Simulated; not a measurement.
# SiNH2 (quartet): PBE, BLYP, r2SCAN, B97M-V, PBE0, B3LYP, wB97M-V, B2PLYP over vertical spin and charge gaps, def2-QZVPP, part 2 of 3

Gaussian basis; def2-QZVPP, all electrons in the functionals, frozen cores in the correlation of double hybrids and RPA. Earlier steps stand in the parts before.

### Step 14. B97M-V, charge 0, quartet

Contents of in.yaml:

```yaml
crystal:
  periodic: [false, false, false]
  atoms:
    - {symbol: Si, position_ang: [0.009460, -0.103752, 0.602203]}
    - {symbol: N, position_ang: [-0.087242, 0.144329, -1.180713]}
    - {symbol: H, position_ang: [0.265634, 1.182906, 1.319057]}
    - {symbol: H, position_ang: [0.683123, -0.297565, -1.691380]}
basis:
  gaussian: {orbitals: "def2-QZVPP.json"}
magnetization: {spin_polarized: true, initial_magnetization: 3}
hamiltonian: {xc: {name: B97M-V}}
```

The run is started by

```console
dft run in.yaml --threads 2 --pin off --events-out ev --progress --plain --max-ram 24576MiB --backend cuda --devices 0, --max-vram 18GiB
```

The log of the run, shortened:

```text
Functional definition: B97M-V
  name "B97M-V"
  cite "Mardirossian & Head-Gordon, J. Chem. Phys. 142, 074111 (2015) doi:10.1063/1.4907719"
  cite "Becke, J. Chem. Phys. 107, 8554 (1997) doi:10.1063/1.475007"
  cite "Vydrov & Van Voorhis, J. Chem. Phys. 133, 244103 (2010) doi:10.1063/1.3521275"
  # Of w^i u^j: cxij and so on, Table III.
[...]
  gx(w, u) = cx00 + cx01*u + cx02*u^2 + (cx10 + cx11*u)*w
[...]
  gos(w, u) = cos00 + cos01*u + cos03*u^3 + cos10*w + cos32*w^3*u^2
[...]
      + integral(e_c_pw_mod_opposite_spin*gos(b97_w_opposite, b97_u_opposite)) + vv10(b, c)
656 factors; their error is unknown
[...]
mean field -9394.25051233 eV, -345.2323386764 hartree, gradient 3.8e-5 eV, S^2 3.757808; 2 other end points of the search recorded, 0 dependent functions left out
reference -9394.25057210 eV, -345.2323408729 hartree; 13, 10 occupied and 174, 177 virtual orbitals, 656 factors
Total energy: -9394.25057210 eV, -345.2323408729 hartree
```

It took 11 s on 1 × H100 (card shared with other runs) with 2 threads of AMD EPYC 7R13, shared host; peak host memory 0.85 GiB.

From the report: ⟨S²⟩ of the determinant 3.758 (pure quartet: 3.75).

### Step 15. B97M-V, charge 0, doublet

in.yaml, as its differences from that of step 14:

```diff
@@ -9,3 +9,3 @@
   gaussian: {orbitals: "def2-QZVPP.json"}
-magnetization: {spin_polarized: true, initial_magnetization: 3}
+magnetization: {spin_polarized: true, initial_magnetization: 1}
 hamiltonian: {xc: {name: B97M-V}}
```

Same command.

The log of the run, shortened:

```text
Functional definition: B97M-V
  name "B97M-V"
  cite "Mardirossian & Head-Gordon, J. Chem. Phys. 142, 074111 (2015) doi:10.1063/1.4907719"
  cite "Becke, J. Chem. Phys. 107, 8554 (1997) doi:10.1063/1.475007"
  cite "Vydrov & Van Voorhis, J. Chem. Phys. 133, 244103 (2010) doi:10.1063/1.3521275"
  # Of w^i u^j: cxij and so on, Table III.
[...]
  gx(w, u) = cx00 + cx01*u + cx02*u^2 + (cx10 + cx11*u)*w
[...]
  gos(w, u) = cos00 + cos01*u + cos03*u^3 + cos10*w + cos32*w^3*u^2
[...]
      + integral(e_c_pw_mod_opposite_spin*gos(b97_w_opposite, b97_u_opposite)) + vv10(b, c)
656 factors; their error is unknown
[...]
mean field -9396.19293404 eV, -345.3037213578 hartree, gradient 4.2e-5 eV, S^2 0.773339; 2 other end points of the search recorded, 0 dependent functions left out
reference -9396.19298926 eV, -345.3037233871 hartree; 12, 11 occupied and 175, 176 virtual orbitals, 656 factors
Total energy: -9396.19298926 eV, -345.3037233871 hartree
```

Wall time 5.5 s (1 × H100 (card shared with other runs) with 2 threads of AMD EPYC 7R13, shared host); peak host memory 0.86 GiB.

From the report: ⟨S²⟩ of the determinant 0.773 (pure doublet: 0.75).

From charge 0, quartet: -44.8 kcal/mol.

### Step 16. B97M-V, charge 0, sextet

in.yaml, as its differences from that of step 15:

```diff
@@ -9,3 +9,3 @@
   gaussian: {orbitals: "def2-QZVPP.json"}
-magnetization: {spin_polarized: true, initial_magnetization: 1}
+magnetization: {spin_polarized: true, initial_magnetization: 5}
 hamiltonian: {xc: {name: B97M-V}}
```

Launched as before.

The log of the run, shortened:

```text
Functional definition: B97M-V
  name "B97M-V"
  cite "Mardirossian & Head-Gordon, J. Chem. Phys. 142, 074111 (2015) doi:10.1063/1.4907719"
  cite "Becke, J. Chem. Phys. 107, 8554 (1997) doi:10.1063/1.475007"
  cite "Vydrov & Van Voorhis, J. Chem. Phys. 133, 244103 (2010) doi:10.1063/1.3521275"
  # Of w^i u^j: cxij and so on, Table III.
[...]
  gx(w, u) = cx00 + cx01*u + cx02*u^2 + (cx10 + cx11*u)*w
[...]
  gos(w, u) = cos00 + cos01*u + cos03*u^3 + cos10*w + cos32*w^3*u^2
[...]
      + integral(e_c_pw_mod_opposite_spin*gos(b97_w_opposite, b97_u_opposite)) + vv10(b, c)
656 factors; their error is unknown
[...]
mean field -9387.68610220 eV, -344.9911010538 hartree, gradient 7.8e-5 eV, S^2 8.756940; 0 other end points of the search recorded, 0 dependent functions left out
reference -9387.68616071 eV, -344.9911032039 hartree; 14, 9 occupied and 173, 178 virtual orbitals, 656 factors
Total energy: -9387.68616071 eV, -344.9911032039 hartree
```

It took 7 s on 1 × H100 (card shared with other runs) with 2 threads of AMD EPYC 7R13, shared host; peak host memory 0.86 GiB.

From the report: ⟨S²⟩ of the determinant 8.757 (pure sextet: 8.75).

From charge 0, quartet: +151.4 kcal/mol.

### Step 17. B97M-V, charge 1, quintet

in.yaml, as its differences from that of step 16:

```diff
@@ -9,3 +9,4 @@
   gaussian: {orbitals: "def2-QZVPP.json"}
-magnetization: {spin_polarized: true, initial_magnetization: 5}
+total_charge: 1
+magnetization: {spin_polarized: true, initial_magnetization: 4}
 hamiltonian: {xc: {name: B97M-V}}
```

Same command.

The log of the run, shortened:

```text
Functional definition: B97M-V
  name "B97M-V"
  cite "Mardirossian & Head-Gordon, J. Chem. Phys. 142, 074111 (2015) doi:10.1063/1.4907719"
  cite "Becke, J. Chem. Phys. 107, 8554 (1997) doi:10.1063/1.475007"
  cite "Vydrov & Van Voorhis, J. Chem. Phys. 133, 244103 (2010) doi:10.1063/1.3521275"
  # Of w^i u^j: cxij and so on, Table III.
[...]
  gx(w, u) = cx00 + cx01*u + cx02*u^2 + (cx10 + cx11*u)*w
[...]
  gos(w, u) = cos00 + cos01*u + cos03*u^3 + cos10*w + cos32*w^3*u^2
[...]
      + integral(e_c_pw_mod_opposite_spin*gos(b97_w_opposite, b97_u_opposite)) + vv10(b, c)
656 factors; their error is unknown
[...]
mean field -9383.03072661 eV, -344.8200191562 hartree, gradient 2.6e-5 eV, S^2 6.008689; 0 other end points of the search recorded, 0 dependent functions left out
reference -9383.03079071 eV, -344.8200215120 hartree; 13, 9 occupied and 174, 178 virtual orbitals, 656 factors
Total energy: -9383.03079071 eV, -344.8200215120 hartree
```

Run time: 5 s. Hardware: 1 × H100 (card shared with other runs) with 2 threads of AMD EPYC 7R13, shared host; peak host memory 0.85 GiB.

From the report: ⟨S²⟩ of the determinant 6.009 (pure quintet: 6.00).

From charge 0, quartet: +258.7 kcal/mol.

### Step 18. PBE0, charge 0, quartet

in.yaml, as its differences from that of step 17:

```diff
@@ -9,4 +9,4 @@
   gaussian: {orbitals: "def2-QZVPP.json"}
-total_charge: 1
-magnetization: {spin_polarized: true, initial_magnetization: 4}
-hamiltonian: {xc: {name: B97M-V}}
+magnetization: {spin_polarized: true, initial_magnetization: 3}
+hamiltonian: {xc: {name: PBE0}}
+output: {orbitals: {seedname: orbitals}}
```

The command is unchanged.

The log of the run, shortened:

```text
Functional definition: PBE0
  name "PBE0"
  cite "Adamo & Barone, J. Chem. Phys. 110, 6158 (1999) doi:10.1063/1.478522"
  cite "Perdew, Burke & Ernzerhof, Phys. Rev. Lett. 77, 3865 (1996) doi:10.1103/PhysRevLett.77.3865"
  parent pbe
[...]
676 factors; their error is unknown
[...]
mean field -9391.56493941 eV, -345.1336456918 hartree, gradient 4.2e-5 eV, S^2 3.756924; 2 other end points of the search recorded, 0 dependent functions left out
reference -9391.56497089 eV, -345.1336468490 hartree; 13, 10 occupied and 174, 177 virtual orbitals, 676 factors
Total energy: -9391.56497089 eV, -345.1336468490 hartree
```

Run time: 4.5 s. Hardware: 1 × H100 (card shared with other runs) with 2 threads of AMD EPYC 7R13, shared host; peak host memory 0.8 GiB.

From the report: ⟨S²⟩ of the determinant 3.757 (pure quartet: 3.75).

### Step 19. PBE0, charge 0, doublet

in.yaml, as its differences from that of step 18:

```diff
@@ -9,3 +9,3 @@
   gaussian: {orbitals: "def2-QZVPP.json"}
-magnetization: {spin_polarized: true, initial_magnetization: 3}
+magnetization: {spin_polarized: true, initial_magnetization: 1}
 hamiltonian: {xc: {name: PBE0}}
```

Launched as before.

The log of the run, shortened:

```text
Functional definition: PBE0
  name "PBE0"
  cite "Adamo & Barone, J. Chem. Phys. 110, 6158 (1999) doi:10.1063/1.478522"
  cite "Perdew, Burke & Ernzerhof, Phys. Rev. Lett. 77, 3865 (1996) doi:10.1103/PhysRevLett.77.3865"
  parent pbe
[...]
676 factors; their error is unknown
[...]
mean field -9393.30877649 eV, -345.1977305228 hartree, gradient 1.3e-5 eV, S^2 0.784143; 2 other end points of the search recorded, 0 dependent functions left out
reference -9393.30880493 eV, -345.1977315679 hartree; 12, 11 occupied and 175, 176 virtual orbitals, 676 factors
Total energy: -9393.30880493 eV, -345.1977315679 hartree
```

Wall time 5.5 s (1 × H100 (card shared with other runs) with 2 threads of AMD EPYC 7R13, shared host); peak host memory 0.81 GiB.

From the report: ⟨S²⟩ of the determinant 0.784 (pure doublet: 0.75).

From charge 0, quartet: -40.2 kcal/mol.

### Step 20. PBE0, charge 0, sextet

in.yaml, as its differences from that of step 19:

```diff
@@ -9,3 +9,3 @@
   gaussian: {orbitals: "def2-QZVPP.json"}
-magnetization: {spin_polarized: true, initial_magnetization: 1}
+magnetization: {spin_polarized: true, initial_magnetization: 5}
 hamiltonian: {xc: {name: PBE0}}
```

Launched as before.

The log of the run, shortened:

```text
Functional definition: PBE0
  name "PBE0"
  cite "Adamo & Barone, J. Chem. Phys. 110, 6158 (1999) doi:10.1063/1.478522"
  cite "Perdew, Burke & Ernzerhof, Phys. Rev. Lett. 77, 3865 (1996) doi:10.1103/PhysRevLett.77.3865"
  parent pbe
[...]
676 factors; their error is unknown
[...]
mean field -9385.03778774 eV, -344.8937772923 hartree, gradient 2.7e-5 eV, S^2 8.755167; 0 other end points of the search recorded, 0 dependent functions left out
reference -9385.03781943 eV, -344.8937784571 hartree; 14, 9 occupied and 173, 178 virtual orbitals, 676 factors
Total energy: -9385.03781943 eV, -344.8937784571 hartree
```

Wall time 5.5 s (1 × H100 (card shared with other runs) with 2 threads of AMD EPYC 7R13, shared host); peak host memory 0.8 GiB.

From the report: ⟨S²⟩ of the determinant 8.755 (pure sextet: 8.75).

From charge 0, quartet: +150.5 kcal/mol.

### Step 21. PBE0, charge 1, quintet

in.yaml, as its differences from that of step 20:

```diff
@@ -9,3 +9,4 @@
   gaussian: {orbitals: "def2-QZVPP.json"}
-magnetization: {spin_polarized: true, initial_magnetization: 5}
+total_charge: 1
+magnetization: {spin_polarized: true, initial_magnetization: 4}
 hamiltonian: {xc: {name: PBE0}}
```

Launched as before.

The log of the run, shortened:

```text
Functional definition: PBE0
  name "PBE0"
  cite "Adamo & Barone, J. Chem. Phys. 110, 6158 (1999) doi:10.1063/1.478522"
  cite "Perdew, Burke & Ernzerhof, Phys. Rev. Lett. 77, 3865 (1996) doi:10.1103/PhysRevLett.77.3865"
  parent pbe
[...]
676 factors; their error is unknown
[...]
mean field -9380.48430345 eV, -344.7264398313 hartree, gradient 1.7e-5 eV, S^2 6.007216; 0 other end points of the search recorded, 0 dependent functions left out
reference -9380.48433761 eV, -344.7264410865 hartree; 13, 9 occupied and 174, 178 virtual orbitals, 676 factors
Total energy: -9380.48433761 eV, -344.7264410865 hartree
```

Wall time 5.5 s (1 × H100 (card shared with other runs) with 2 threads of AMD EPYC 7R13, shared host); peak host memory 0.8 GiB.

From the report: ⟨S²⟩ of the determinant 6.007 (pure quintet: 6.00).

From charge 0, quartet: +255.5 kcal/mol.

### Step 22. B3LYP, charge 0, quartet

in.yaml, as its differences from that of step 21:

```diff
@@ -9,5 +9,3 @@
   gaussian: {orbitals: "def2-QZVPP.json"}
-total_charge: 1
-magnetization: {spin_polarized: true, initial_magnetization: 4}
-hamiltonian: {xc: {name: PBE0}}
-output: {orbitals: {seedname: orbitals}}
+magnetization: {spin_polarized: true, initial_magnetization: 3}
+hamiltonian: {xc: {name: B3LYP}}
```

Launched as before.

The log of the run, shortened:

```text
Functional definition: B3LYP
  name "B3LYP"
  cite "Stephens, Devlin, Chabalowski & Frisch, J. Phys. Chem. 98, 11623 (1994) doi:10.1021/j100096a001"
  cite "Becke, Phys. Rev. A 38, 3098 (1988) doi:10.1103/PhysRevA.38.3098"
  cite "Lee, Yang & Parr, Phys. Rev. B 37, 785 (1988) doi:10.1103/PhysRevB.37.785"
  cite "Vosko, Wilk & Nusair, Can. J. Phys. 58, 1200 (1980) doi:10.1139/p80-159"
[...]
671 factors; their error is unknown
[...]
mean field -9397.22596634 eV, -345.3416845946 hartree, gradient 4.8e-5 eV, S^2 3.756574; 2 other end points of the search recorded, 0 dependent functions left out
reference -9397.22617754 eV, -345.3416923558 hartree; 13, 10 occupied and 174, 177 virtual orbitals, 671 factors
Total energy: -9397.22617754 eV, -345.3416923558 hartree
```

Wall time 3.4 s (1 × H100 (card shared with other runs) with 2 threads of AMD EPYC 7R13, shared host); peak host memory 0.8 GiB.

From the report: ⟨S²⟩ of the determinant 3.757 (pure quartet: 3.75).

### Step 23. B3LYP, charge 0, doublet

in.yaml, as its differences from that of step 22:

```diff
@@ -9,3 +9,3 @@
   gaussian: {orbitals: "def2-QZVPP.json"}
-magnetization: {spin_polarized: true, initial_magnetization: 3}
+magnetization: {spin_polarized: true, initial_magnetization: 1}
 hamiltonian: {xc: {name: B3LYP}}
```

The command is unchanged.

The log of the run, shortened:

```text
Functional definition: B3LYP
  name "B3LYP"
  cite "Stephens, Devlin, Chabalowski & Frisch, J. Phys. Chem. 98, 11623 (1994) doi:10.1021/j100096a001"
  cite "Becke, Phys. Rev. A 38, 3098 (1988) doi:10.1103/PhysRevA.38.3098"
  cite "Lee, Yang & Parr, Phys. Rev. B 37, 785 (1988) doi:10.1103/PhysRevB.37.785"
  cite "Vosko, Wilk & Nusair, Can. J. Phys. 58, 1200 (1980) doi:10.1139/p80-159"
[...]
671 factors; their error is unknown
[...]
mean field -9399.22818091 eV, -345.4152646229 hartree, gradient 8.9e-6 eV, S^2 0.771262; 2 other end points of the search recorded, 0 dependent functions left out
reference -9399.22839434 eV, -345.4152724661 hartree; 12, 11 occupied and 175, 176 virtual orbitals, 671 factors
Total energy: -9399.22839434 eV, -345.4152724661 hartree
```

Wall time 3.8 s (1 × H100 (card shared with other runs) with 2 threads of AMD EPYC 7R13, shared host); peak host memory 0.8 GiB.

From the report: ⟨S²⟩ of the determinant 0.771 (pure doublet: 0.75).

From charge 0, quartet: -46.2 kcal/mol.

### Step 24. B3LYP, charge 0, sextet

in.yaml, as its differences from that of step 23:

```diff
@@ -9,3 +9,3 @@
   gaussian: {orbitals: "def2-QZVPP.json"}
-magnetization: {spin_polarized: true, initial_magnetization: 1}
+magnetization: {spin_polarized: true, initial_magnetization: 5}
 hamiltonian: {xc: {name: B3LYP}}
```

Launched as before.

The log of the run, shortened:

```text
Functional definition: B3LYP
  name "B3LYP"
  cite "Stephens, Devlin, Chabalowski & Frisch, J. Phys. Chem. 98, 11623 (1994) doi:10.1021/j100096a001"
  cite "Becke, Phys. Rev. A 38, 3098 (1988) doi:10.1103/PhysRevA.38.3098"
  cite "Lee, Yang & Parr, Phys. Rev. B 37, 785 (1988) doi:10.1103/PhysRevB.37.785"
  cite "Vosko, Wilk & Nusair, Can. J. Phys. 58, 1200 (1980) doi:10.1139/p80-159"
[...]
671 factors; their error is unknown
[...]
mean field -9390.49841016 eV, -345.0944514648 hartree, gradient 7.8e-5 eV, S^2 8.754681; 0 other end points of the search recorded, 0 dependent functions left out
reference -9390.49861854 eV, -345.0944591229 hartree; 14, 9 occupied and 173, 178 virtual orbitals, 671 factors
Total energy: -9390.49861854 eV, -345.0944591229 hartree
```

It took 4.5 s on 1 × H100 (card shared with other runs) with 2 threads of AMD EPYC 7R13, shared host; peak host memory 0.8 GiB.

From the report: ⟨S²⟩ of the determinant 8.755 (pure sextet: 8.75).

From charge 0, quartet: +155.1 kcal/mol.

### Step 25. B3LYP, charge 1, quintet

in.yaml, as its differences from that of step 24:

```diff
@@ -9,3 +9,4 @@
   gaussian: {orbitals: "def2-QZVPP.json"}
-magnetization: {spin_polarized: true, initial_magnetization: 5}
+total_charge: 1
+magnetization: {spin_polarized: true, initial_magnetization: 4}
 hamiltonian: {xc: {name: B3LYP}}
```

Launched as before.

The log of the run, shortened:

```text
Functional definition: B3LYP
  name "B3LYP"
  cite "Stephens, Devlin, Chabalowski & Frisch, J. Phys. Chem. 98, 11623 (1994) doi:10.1021/j100096a001"
  cite "Becke, Phys. Rev. A 38, 3098 (1988) doi:10.1103/PhysRevA.38.3098"
  cite "Lee, Yang & Parr, Phys. Rev. B 37, 785 (1988) doi:10.1103/PhysRevB.37.785"
  cite "Vosko, Wilk & Nusair, Can. J. Phys. 58, 1200 (1980) doi:10.1139/p80-159"
[...]
671 factors; their error is unknown
[...]
mean field -9385.98971267 eV, -344.9287598884 hartree, gradient 6.7e-5 eV, S^2 6.006801; 0 other end points of the search recorded, 0 dependent functions left out
reference -9385.98992510 eV, -344.9287676951 hartree; 13, 9 occupied and 174, 178 virtual orbitals, 671 factors
Total energy: -9385.98992510 eV, -344.9287676951 hartree
```

Wall time 5.5 s (1 × H100 (card shared with other runs) with 2 threads of AMD EPYC 7R13, shared host); peak host memory 0.8 GiB.

From the report: ⟨S²⟩ of the determinant 6.007 (pure quintet: 6.00).

From charge 0, quartet: +259.1 kcal/mol.

(Part 2 of 3 ends here.)
